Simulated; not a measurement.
## 1T (CdI2-type) HfSe2

Computed with BLYP (plane waves, PAW).

Settings: plane-wave cutoff 520 eV, 12×12×6 k mesh (along the axes of the cell as run), Fermi–Dirac smearing 0.01 eV, scalar-relativistic PAW data made under PBE.

Cell: relaxed at this level.

* **lattice parameter a**: 3.864 Å
* **lattice parameter c**: 10.599 Å
* **band gap**: 0.88 eV
* **smallest direct gap on the k points sampled**: 1.52 eV

Measured, for comparison: lattice constant a 3.748 Å (temperature not stated, not corrected to a static lattice; as tabulated in Björkman (2014), arXiv:1406.2436); lattice parameter c 6.153 Å (temperature not stated, zero-point anharmonic expansion removed (computed with revB86b-DF2); no thermal correction; as tabulated in Björkman (2014), arXiv:1406.2436). Computed (rounded) less measured: lattice constant a +3.1 %, lattice parameter c +72.3 %.

Note: the cell comes from a level without a dispersion term, which matters for the spacing of layers, chains or molecules; the cell has widely spaced layers and the level no dispersion term, so their spacing and the moduli can rest on weak binding.

Spin–orbit coupling is not included.

Static lattice: no zero-point or thermal effects.

The program is an electronic-structure code.
